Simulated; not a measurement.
## Formation enthalpy of some intermetallic compounds

Method: PBE-D4 in the unnamed code (PAW). At this level, for Mg2Ge at least, the code warned that an interatomic distance lies near a switch of the dispersion term, which can move the relaxed cell. References are measured values at room or unstated temperature, uncorrected unless marked, so that the deviations hold thermal and zero-point effects besides the level's error.

Values in eV/atom.

```json
[
 {"solid": "L1₀ (CuAu-type) TiAl", "reference": "-0.38", "PBE-D4": "-0.415", "deviation (eV/atom)": "-0.035"},
 {"solid": "L1₀ (CuAu-type) CuAu", "reference": "-0.093", "PBE-D4": "-0.026", "deviation (eV/atom)": "+0.067"},
 {"solid": "L1₂ (Cu3Au-type) Al3Sc", "reference": "-0.451", "PBE-D4": "-0.468", "deviation (eV/atom)": "-0.017"},
 {"solid": "CsCl-type NiAl", "reference": "-0.640", "PBE-D4": "-0.689", "deviation (eV/atom)": "-0.049"},
 {"solid": "L1₀ (CuAu-type) FePt", "reference": "-0.238", "PBE-D4": "-0.202", "deviation (eV/atom)": "+0.036"},
 {"solid": "L1₂ (Cu3Au-type) Ni3Al", "reference": "-0.420", "PBE-D4": "-0.452", "deviation (eV/atom)": "-0.032"},
 {"solid": "CsCl-type AuZn (cubic form, which distorts at low temperature)", "reference": "-0.235", "PBE-D4": "-0.234", "deviation (eV/atom)": "+0.001"},
 {"solid": "CsCl-type CuZn", "reference": "-0.124", "PBE-D4": "-0.092", "deviation (eV/atom)": "+0.032"},
 {"solid": "CsCl-type FeAl", "reference": "-0.260", "PBE-D4": "-0.355", "deviation (eV/atom)": "-0.095"},
 {"solid": "L1₂ (Cu3Au-type) Cu3Au", "reference": "-0.074", "PBE-D4": "-0.019", "deviation (eV/atom)": "+0.055"},
 {"solid": "CsCl-type TiCo", "reference": "-0.428", "PBE-D4": "-0.376", "deviation (eV/atom)": "+0.052"},
 {"solid": "CsCl-type RuAl", "reference": "-0.644", "PBE-D4": "-0.676", "deviation (eV/atom)": "-0.032"},
 {"solid": "CsCl-type CoAl", "reference": "-0.537", "PBE-D4": "-0.644", "deviation (eV/atom)": "-0.107"},
 {"solid": "antifluorite Mg2Ge", "reference": "-0.398", "PBE-D4": "-0.329", "deviation (eV/atom)": "+0.069"}
]
```

Over these 14 solids the mean deviation is -0.004 eV/atom, the mean absolute deviation 0.048 eV/atom (median 0.042 eV/atom), and the worst case CsCl-type CoAl at -0.107 eV/atom; the value is above the reference in 7 of 14 cases.

Spin–orbit coupling is left out, also for the solids with elements from indium on (L1₀ (CuAu-type) CuAu, L1₀ (CuAu-type) FePt, CsCl-type AuZn, L1₂ (Cu3Au-type) Cu3Au); its size isn't shown.

Formation is from the elements' reference phases, gases as molecules.

Differences are worked out from the printed values.

The solid named is at each level's own relaxed cell; a reference phase can be a single point on another level's cell. Caveats: symmetry holds this phase in the static calculation, where it need not be a minimum (CsCl-type AuZn). The unnamed code's density-functional and Hartree–Fock values are scalar-relativistic unless marked +SOC, with PAW data made under PBE.

Density-functional runs with spin start from parallel moments for L1₀ (CuAu-type) FePt, parallel moments for L1₂ (Cu3Au-type) Ni3Al. CsCl-type FeAl was run without moments, though PBE is known to favour a ferromagnetic state for it, which would lower its formation enthalpy further.

Not in this set, of the intermetallic compounds with a reference value in our tables and a result at some level: 117 for no value at PBE-D4 (not run, a failed fit, an unstable or unbound cell, or a value held back for tests); 29 for a reference of another kind, counted apart; 1 for a run that ended without the magnetic order (PBE-D4). These can be a level's best or worst cases. At least 19 more with a reference value are held back for tests. Solids without a released value at any level aren't counted. Sums of energies from LAMMPS, tight-binding programs and other DFT programs aren't taken. Layered and molecular crystals are counted apart.

References as tabulated in Wang et al. (2021), doi:10.1038/s41598-021-94550-5; Nepal et al. (2019), arXiv:1905.09348; Nepal et al. (2020), arXiv:2007.11150; Zope and Mishin (2003), arXiv:cond-mat/0306298.

The unnamed code is a program for electronic structure.
